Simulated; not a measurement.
Results of PBEsol (plane waves, PAW) for rock-salt SnTe (cubic form, which distorts at low temperature).

Settings: plane-wave cutoff 520 eV, 20×20×20 k mesh, scalar-relativistic PAW data made under PBE.

Computed at the level's own relaxed cell.

Elastic tensor (GPa, Voigt notation, ions relaxed):

```
  137.7     1.9     1.9     0.0     0.0     0.0
    1.9   137.7     1.9     0.0     0.0     0.0
    1.9     1.9   137.7     0.0     0.0     0.0
    0.0     0.0     0.0    17.6     0.0     0.0
    0.0     0.0     0.0     0.0    17.6     0.0
    0.0     0.0     0.0     0.0     0.0    17.6
```

Worked from these constants: the tetragonal shear constant is C′ = (C11 − C12)/2 = 67.9 GPa against C44 = 17.6 GPa, so the C44 shear is the softer. The Zener ratio C44/C′ is 0.26 (1 for an isotropic solid), and the Cauchy pressure C12 − C44 is -15.7 GPa. With C11 + 2C12 = 141.5 GPa all three Born conditions hold; they don't test modes at the zone boundary.

Measured, for comparison: elastic constant C11 109 GPa, elastic constant C12 2.1 GPa, elastic constant C44 9.7 GPa (temperature not stated, not corrected to a static lattice; as tabulated in Oses et al. (2018), arXiv:1811.08464). The computed C11 and C44 lie well above the measured values, C44 by far the more in relative terms, while C12 lies slightly below. Part of the difference may come from temperature, since the computed values are for a static lattice.

Note: symmetry holds this phase in the static calculation, where it need not be a minimum.

Computed values are for the static lattice.

The program is a quantum-chemistry and plane-wave code.
